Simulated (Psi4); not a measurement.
# M06-2X/aug-cc-pVTZ run of CO (carbon monoxide)

What is the vertical ionisation energy of CO (carbon monoxide) at M06-2X/aug-cc-pVTZ? Input form: a QCSchema input.

Program for the calculation: Psi4 1.11.

2 further runs of the same task are left out: 2 set aside as unsound or not needed.

**Measured values to compare with.**

NIST CCCBDB quotes, for the gas: vertical ionisation energy 14.01 eV; dipole moment 0.11 D.

How close the calculation comes is told below.

**1. The system as given**

CO has 2 atoms, charge 0, and is taken as a singlet. SMILES: `[C-]#[O+]`. The coordinates come from a PBE0-D4/def2-TZVP relaxation.

Bond lengths: C1–O2 1.123 Å.

**2. A single-point energy at M06-2X/aug-cc-pVTZ**

The input, job.json:

```json
{
  "schema_name": "qcschema_input",
  "schema_version": 1,
  "molecule": {
    "schema_name": "qcschema_molecule",
    "schema_version": 2,
    "symbols": ["C", "O"],
    "geometry": [0.90687957, -0.29309652, 0.4671403, -0.90687957, 0.29309652, -0.4671403],
    "molecular_charge": 0,
    "molecular_multiplicity": 1,
    "fix_symmetry": "c1"
  },
  "driver": "energy",
  "model": {
    "method": "m06-2x",
    "basis": "aug-cc-pVTZ"
  },
  "keywords": {
    "puream": true,
    "e_convergence": 1e-09,
    "d_convergence": 1e-08,
    "scf_type": "pk",
    "dft_radial_points": 99,
    "dft_spherical_points": 590
  }
}
```

Launch:

```
psi4 --qcschema job.json -n 1 --memory 1600MB
```

stdout:

```text
[...]
  Running in c1 symmetry.
[...]
  Nuclear repulsion =   22.611783245024760
[...]
  Multiplicity = 1
[...]
  Nalpha       = 7
  Nbeta        = 7
[...]
    Number of basis functions: 92
[...]
   @RKS iter   1:  -113.28095098305526   -6.09067e-01   3.85838e-03 DIIS/ADIIS
[...]
   @RKS iter   9:  -113.32024214672632   -5.08749e-12   2.68965e-09 DIIS
[...]
    Orbital Energies [Eh]
    ---------------------
    Doubly Occupied:
       1A    -19.737145     2A    -10.659999     3A     -1.297474
       4A     -0.675701     5A     -0.559729     6A     -0.559729
       7A     -0.451714
[...]
  @RKS Final Energy:  -113.32024214672632
   => Energetics <=
    Nuclear Repulsion Energy =             22.6117832450247604
    One-Electron Energy =                -198.4647454114710001
    Two-Electron Energy =                  69.2011993734227389
    DFT Exchange-Correlation Energy =      -6.6684793537028018
    Empirical Dispersion Energy =           0.0000000000000000
    VV10 Nonlocal Energy =                  0.0000000000000000
    Total Energy =                       -113.3202421467263150
[...]
 Multipole Moments:
 ------------------------------------------------------------------------------------
     Multipole            Electronic (a.u.)      Nuclear  (a.u.)        Total (a.u.)
 ------------------------------------------------------------------------------------
 L = 1.  Multiply by 2.5417464519 to convert [e a0] to [Debye]
 Dipole X            :          0.0000000            0.0000000            0.0000000
 Dipole Y            :          0.0000000            0.0000000            0.0000000
 Dipole Z            :         -0.0055525           -0.0023137           -0.0078662
 Magnitude           :                                                    0.0078662
[...]
```

The result, in JSON:

```text
{
 "driver": "energy",
 "model": {
  "method": "m06-2x",
  "basis": "aug-cc-pVTZ"
 },
 "success": true,
 "return_result": -113.32024214672632,
 "properties": {
  "calcinfo_nbasis": 92,
  "calcinfo_nmo": 92,
  "calcinfo_nalpha": 7,
  "calcinfo_nbeta": 7,
  "calcinfo_natom": 2,
  "nuclear_repulsion_energy": 22.61178324502476,
  "return_energy": -113.32024214672632,
  "scf_one_electron_energy": -198.464745411471,
  "scf_two_electron_energy": 69.20119937342274,
  "scf_xc_energy": -6.668479353702802,
  "scf_dipole_moment": [4.2390549570338067e-16, 7.828108785198628e-15, -0.007866198449409223],
  "scf_total_energy": -113.32024214672632,
  "scf_iterations": 9
 }
}
```

It took 14 s on 1 thread of Intel Xeon Platinum 8259CL at 2.50GHz (Skylake/Cascade Lake), shared host; peak memory 0.74 GiB.

**3. The doublet cation: energy and gradient at UM06-2X/aug-cc-pVTZ**

The input, input.json:

```json
{
  "schema_name": "qcschema_input",
  "schema_version": 1,
  "molecule": {
    "schema_name": "qcschema_molecule",
    "schema_version": 2,
    "symbols": ["C", "O"],
    "geometry": [0.90687957, -0.29309652, 0.4671403, -0.90687957, 0.29309652, -0.4671403],
    "molecular_charge": 1,
    "molecular_multiplicity": 2,
    "fix_symmetry": "c1",
    "fix_com": true,
    "fix_orientation": true
  },
  "driver": "gradient",
  "model": {
    "method": "m06-2x",
    "basis": "aug-cc-pVTZ"
  },
  "keywords": {
    "reference": "uks",
    "puream": true,
    "e_convergence": 1e-09,
    "d_convergence": 1e-08,
    "scf_type": "pk",
    "dft_radial_points": 99,
    "dft_spherical_points": 590,
    "maxiter": 200,
    "scf_properties": ["LOWDIN_CHARGES", "MAYER_INDICES", "WIBERG_LOWDIN_INDICES"]
  }
}
```

Launch:

```
psi4 --qcschema input.json -n 1 --memory 1600MB
```

stdout:

```text
[...]
  Running in c1 symmetry.
[...]
  Nuclear repulsion =   22.611783245024757
[...]
  Multiplicity = 2
[...]
  Nalpha       = 7
  Nbeta        = 6
[...]
    Number of basis functions: 92
[...]
   @UKS iter   1:  -112.71008875590394   -3.82050e-02   4.90748e-03 DIIS/ADIIS
[...]
   @UKS iter  13:  -112.80062710853923   -7.10543e-13   2.73488e-09 DIIS
[...]
   @S^2 Observed:                7.740470966E-01
[...]
    Orbital Energies [Eh]
    ---------------------
    Alpha Occupied:
       1A    -20.147564     2A    -11.161822     3A     -1.686525
       4A     -1.058862     5A     -0.937976     6A     -0.933208
       7A     -0.933208
    Alpha Virtual:
       8A     -0.371809     9A     -0.371809    10A     -0.167493
      11A     -0.134318    12A     -0.124945    13A     -0.124945
      14A     -0.052331    15A     -0.027674    16A     -0.027674
      17A     -0.006939    18A     -0.006939    19A      0.017615
      20A      0.094133    21A      0.106362    22A      0.106362
      23A      0.172443    24A      0.172443    25A      0.183555
[...]
  @UKS Final Energy:  -112.80062710853923
   => Energetics <=
    Nuclear Repulsion Energy =             22.6117832450247569
    One-Electron Energy =                -192.7328927484890642
    Two-Electron Energy =                  63.8067768143618466
    DFT Exchange-Correlation Energy =      -6.4862944194367573
    Empirical Dispersion Energy =           0.0000000000000000
    VV10 Nonlocal Energy =                  0.0000000000000000
    Total Energy =                       -112.8006271085392171
[...]
 Multipole Moments:
 ------------------------------------------------------------------------------------
     Multipole            Electronic (a.u.)      Nuclear  (a.u.)        Total (a.u.)
 ------------------------------------------------------------------------------------
 L = 1.  Multiply by 2.5417464519 to convert [e a0] to [Debye]
 Dipole X            :          2.6562432           -1.8137591            0.8424841
 Dipole Y            :         -0.8584774            0.5861930           -0.2722844
 Dipole Z            :          1.3682503           -0.9342806            0.4339697
 Magnitude           :                                                    0.9860264
[...]
  -Total Gradient:
     Atom            X                  Y                   Z
    ------   -----------------  -----------------  -----------------
       1        0.046905524948    -0.015159505833     0.024161378997
       2       -0.046928179694     0.015166827673    -0.024173048623
[...]
```

The result, in JSON:

```text
{
 "driver": "gradient",
 "model": {
  "method": "m06-2x",
  "basis": "aug-cc-pVTZ"
 },
 "success": true,
 "return_result": [0.046905524947631894, -0.015159505832735815, 0.024161378997360122, -0.046928179693659366, 0.015166827672760827, -0.024173048622772697],
 "properties": {
  "calcinfo_nbasis": 92,
  "calcinfo_nmo": 92,
  "calcinfo_nalpha": 7,
  "calcinfo_nbeta": 6,
  "calcinfo_natom": 2,
  "nuclear_repulsion_energy": 22.611783245024757,
  "return_energy": -112.80062710853923,
  "return_gradient": [0.046905524947631894, -0.015159505832735815, 0.024161378997360122, -0.046928179693659366, 0.015166827672760827, -0.024173048622772697],
  "scf_one_electron_energy": -192.73289274848906,
  "scf_two_electron_energy": 63.80677681436185,
  "scf_xc_energy": -6.486294419436757,
  "scf_dipole_moment": [0.8424841039975468, -0.2722843993905497, 0.4339697244328753],
  "scf_total_energy": -112.80062710853923,
  "scf_total_gradient": [0.046905524947631894, -0.015159505832735815, 0.024161378997360122, -0.046928179693659366, 0.015166827672760827, -0.024173048622772697],
  "scf_iterations": 13
 }
}
```

It took 33 s on 1 thread of Intel Xeon Platinum 8259CL at 2.50GHz (Skylake/Cascade Lake), shared host; peak memory 0.73 GiB.

**4. Outcome**

At M06-2X/aug-cc-pVTZ:

| quantity | value |
| --- | --- |
| singlet CO: total energy | -113.32024 Eh |
| singlet CO: dipole moment | 0.02 D |
| singlet CO: HOMO energy | -12.29 eV |
| singlet CO: LUMO energy | 0.25 eV |
| singlet CO: HOMO–LUMO gap | 12.54 eV |
| doublet cation: total energy | -112.80063 Eh |
| doublet cation: HOMO energy (highest over α and β) | -25.29 eV |
| doublet cation: LUMO energy (lowest over α and β) | -17.30 eV |
| doublet cation: ⟨S²⟩ | 0.774 |
| doublet cation: largest force on an atom | 2.824 eV/Å |
| vertical ionisation energy (to the doublet cation) | 14.139 eV |

In words: The vertical ionisation energy comes to 14.14 eV (1364 kJ/mol). −ε(HOMO) before ionisation, 12.29 eV, is 1.85 eV below this ionisation energy. The measured vertical value is 14.01 eV (NIST CCCBDB): this level is 0.13 eV (0.9 %) too high. At M06-2X/aug-cc-pVTZ: Experiment gives 0.11 D for the dipole moment (NIST CCCBDB), so the computed value is 0.09 D (82 %) too low.
